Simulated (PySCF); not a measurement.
**UHF/def2-mTZVP (max memory mb 1860) run of OH (SMILES [OH])**

Wanted: a structure relaxation of OH. Input form: a Python script.

Program for the calculation: PySCF 2.14.0.

**What is known from experiment.**

The best established values for the free radical concern the A ²Σ⁺–X ²Π transition. Comb-referenced laser-induced fluorescence on a cold molecular beam puts the v = 0 origin of A at 971954529.2 MHz for ¹⁶OH and at 973940524.8 MHz for ¹⁶OD, the latter with errors of 0.021 and 0.062 MHz [1]. These are origins of an effective Hamiltonian written in N². The stretch is softer in A than in X, so zero-point energy lowers the origin by roughly 280 cm⁻¹ in OH and 200 cm⁻¹ in OD relative to the difference between the potential minima.

For OD, a fit to earlier term values gives 32528.873 cm⁻¹, counted from the lowest X level [2]. This is about 42 cm⁻¹ above the beam value because the zero of energy differs.

The rotational constants of A (v = 0) are 508601.5809 ± 0.0053 MHz for OH and 271124.841 ± 0.013 MHz for OD [1]. For X (v = 0), a global fit from earlier work gives 555661.4693 and 296158.6891 MHz [1], while another set based on earlier data has 18.5504 and 9.8831 cm⁻¹ [2]. The two OH values differ by about 0.016 cm⁻¹, probably through the form of the Hamiltonian. The spin-orbit constant of X in OH, also from earlier data, is −139.0746 cm⁻¹ [2].

Hyperfine constants of A (v = 0) come from fits that join the beam lines to earlier splittings. For the proton, b_F is 772.077 ± 0.026 MHz and c is 161.732 ± 0.068 MHz; for the deuteron they are 118.468 ± 0.020 and 24.863 ± 0.056 MHz, with eQq₀ = 0.277 ± 0.026 MHz [1]. The ratios of H to D, near 6.5, are those expected from the nuclear moments.

The D ²Σ⁻ state was measured by vacuum-ultraviolet Fourier-transform absorption in discharges through water vapour and helium. Counted from the lowest X level, its v = 0 and v = 1 origins are 81798.3457 ± 0.0084 and 84361.745 ± 0.033 cm⁻¹ in OH, and 81904.8700 ± 0.0092 and 83813.5024 ± 0.0059 cm⁻¹ in OD [2]. The vibrational intervals are thus 2563.40 and 1908.63 cm⁻¹. In OD, B is 8.22893 ± 0.00045 cm⁻¹ for v = 0 and 8.0568 ± 0.0059 cm⁻¹ for v = 1 [2].

Matrix values are less direct. The OH stretch lies at 3548.5 cm⁻¹ in irradiated, carbon-doped solid argon at 10 K [4]. A harmonic frequency for the free radical should be roughly 190 cm⁻¹ higher, mostly through anharmonicity, with some 20 cm⁻¹ due to the matrix. In solid neon at 7 K, OH from photolysed trace water shows sharp lines at 308 and 283 nm [3], which match the 0–0 and 1–0 bands of A–X.

The most doubtful value for structural comparison is B = 15.201 ± 0.014 cm⁻¹ for D (v = 0) in OH, a locally perturbed level fitted with higher-order terms [2]. It is about two per cent below what mass scaling from OD gives.

Sources

[1] "Precision spectra of $A\, ^2\Sigma^+,v'=0 \leftarrow X\, ^2\Pi_{3/2},v''=0,J''=3/2$ transitions in $^{16}$OH and $^{16}$OD" (2018, arXiv:1805.10194)
[2] "High-resolution one-photon absorption spectroscopy of the $D\,{}^2\Sigma^- \leftarrow X\,{}^2\Pi$ system of radical OH and OD" (2017, arXiv:1709.02509)
[3] "Can neutral and ionized PAHs be carriers of the UV extinction bump and the diffuse interstellar bands?" (2011, arXiv:1108.2972)
[4] "Laboratory experiments on the low temperature formation of carbonaceous grains in the ISM" (2017, arXiv:1710.08445)

The runs below aren't set against these values.

### 1 The molecule

OH: 2 atoms, total charge 0, spin state doublet. As SMILES, `[OH]`. All atoms were displaced at random from a relaxed shape. The run starts from this shape.

Bond lengths: O1–H2 0.990 Å.

### 2 A geometry optimisation at UHF/def2-mTZVP (max memory mb 1860)

Input file job.py:

```python
from pyscf import gto, scf
from pyscf.geomopt.geometric_solver import kernel as optimise

molecule = gto.Mole()
molecule.atom = '''
O
H 1 0.989601
'''
molecule.verbose = 3
molecule.spin = 1
molecule.basis = 'def2-mtzvp'
molecule.max_memory = 1860
molecule.build()

myscf = scf.UHF(molecule)
myscf.max_cycle = 100
myscf = myscf.newton()
converged, mol_eq = optimise(myscf, maxsteps=50)
print('converged:', converged)
print(mol_eq.tostring())

myscf.reset(mol_eq)
molecule = mol_eq
myscf.kernel()
e_tot = myscf.e_tot
print('E(%s) = %.9f' % ('HF', e_tot))
dip = myscf.dip_moment()
pop, q = myscf.mulliken_pop()
```

On the command line:

```
OMP_NUM_THREADS=1 python job.py
```

Output:

```text
maxiter                   50
----------------------------------------------------------
Custom engine selected.
Bonds will be generated from interatomic distances less than 1.20 times sum of covalent radii
6 internal coordinates being used (instead of 6 Cartesians)
Internal coordinate system (atoms numbered from 1):
Distance 1-2
Translation-X 1-2
Translation-Y 1-2
Translation-Z 1-2
Rotation-A 1-2
Rotation-B 1-2
Rotation-C 1-2
> ===== Optimization Info: ====
> Job type: Energy minimization
> Maximum number of optimization cycles: 50
> Initial / maximum trust radius (Angstrom): 0.100 / 0.300
> Convergence Criteria:
> Will converge when all 5 criteria are reached:
>  |Delta-E| < 1.00e-06
>  RMS-Grad  < 3.00e-04
>  Max-Grad  < 4.50e-04
>  RMS-Disp  < 1.20e-03
>  Max-Disp  < 1.80e-03
> === End Optimization Info ===

Geometry optimization cycle 1
Cartesian coordinates (Angstrom)
 Atom        New coordinates             dX        dY        dZ
   O   0.000000   0.000000   0.000000    0.000000  0.000000  0.000000
   H   0.989601   0.000000   0.000000    0.000000  0.000000  0.000000

WARN: Mole.unit (angstrom) is changed to Bohr

converged SCF energy = -75.4163326365188  <S^2> = 0.75679755  2S+1 = 2.006786
[... 6 lines left out ...]
Step    0 : Gradient = 3.285e-02/3.285e-02 (rms/max) Energy = -75.4163326365
[... 7 lines left out ...]
converged SCF energy = -75.4174032097842  <S^2> = 0.75625054  2S+1 = 2.0062408
[... 14 lines left out ...]
converged SCF energy = -75.417406364416  <S^2> = 0.75627599  2S+1 = 2.0062662
[... 9 lines left out ...]
Geometry optimization cycle 4
Cartesian coordinates (Angstrom)
 Atom        New coordinates             dX        dY        dZ
   O   0.016662   0.000000  -0.000000    0.000102 -0.000000 -0.000000
   H   0.972939  -0.000000   0.000000   -0.000102  0.000000  0.000000
converged SCF energy = -75.4174064084646  <S^2> = 0.75627403  2S+1 = 2.0062642
--------------- SecondOrderUHF_Scanner gradients ---------------
         x                y                z
0 O    -0.0000007773    -0.0000000000    -0.0000000000
1 H     0.0000007773     0.0000000000     0.0000000000
----------------------------------------------
cycle 4: E = -75.4174064085  dE = -4.40486e-08  norm(grad) = 1.09926e-06
Step    3 : Displace = 1.023e-04/1.023e-04 (rms/max) Trust = 2.000e-01 (+) Grad = 7.773e-07/7.773e-07 (rms/max) E (change) = -75.4174064085 (-4.405e-08) Quality = 1.005
Hessian Eigenvalues: 5.00000e-02 5.00000e-02 5.00000e-02 ... 5.00000e-02 5.00000e-02 5.86258e-01
Converged! =D

converged: True
O           0.01666239        0.00000000       -0.00000000
H           0.97293861       -0.00000000        0.00000000

converged SCF energy = -75.4174064084699  <S^2> = 0.75627357  2S+1 = 2.0062638
E(HF) = -75.417406408
Dipole moment(X, Y, Z, Debye):  1.77077, -0.00000,  0.00000
 ** Mulliken pop       alpha | beta **
pop of  0 O 1s        0.39707 | 0.39690
pop of  0 O 2s        0.58957 | 0.59073
pop of  0 O 3s        0.31068 | 0.28798
[... 24 lines of this table left out ...]
In total             5.00000 | 4.00000
 ** Mulliken atomic charges   ( Nelec_alpha | Nelec_beta ) **
charge of  0O =     -0.45734  (     4.75576      3.70157 )
charge of  1H =      0.45734  (     0.24424      0.29843 )
```

Wall time 1.2 s (1 thread of Arm Neoverse V1, shared host); peak memory 0.13 GiB.

Steps, from the record of the run:

```csv
step,energy from the first frame kept (eV),largest force (eV/Å)
0,0.0000,1.6893
1,-0.0291,0.0997
2,-0.0292,0.0117
3,-0.0292,0.0000
```

After the run. Bond lengths: O1–H2 0.956 Å.

### 3 Outcome

Level: UHF/def2-mTZVP (max memory mb 1860).

```
                          quantity         value
           total energy at the end  -75.41741 Eh
                     dipole moment        1.77 D
HOMO energy (highest over α and β)     -13.88 eV
 LUMO energy (lowest over α and β)       2.65 eV
                       bond length       0.956 Å
                              ⟨S²⟩         0.756
```

At the final geometry: Bond lengths: O1–H2 0.956 Å. The optimisation took 3 steps and changed the energy by -0.029 eV.
